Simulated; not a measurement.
Results of PBE-D4 (plane waves, PAW) for rutile TiO2.

Total energies, extrapolated to zero smearing (they compare only within this program, potentials and cutoff; free atoms with spin allowed, lowest state found; for Ti this is a quintet, 3d³4s¹ with 4 μB, whereas the real atom's ground state is a triplet, 3d²4s²):

| system | energy (eV/atom) |
|---|---|
| rutile TiO2, relaxed | -1213.0917 |
| free Ti atom | -2494.3873 |
| free O atom | -561.8508 |

Work out the cohesive energy per atom.

E_coh = [1 × (-2494.3873) + 2 × (-561.8508)]/3 − (-1213.0917) = 7.06 eV/atom. The reference value is 6.67 eV/atom (measured, source: including zero-point vibrations (Debye, 530 K); free atoms averaged over J; as tabulated in Rościszewski et al. (1998), arXiv:cond-mat/9804139), a difference of +0.39 eV/atom.

The PAW data were made under PBE.
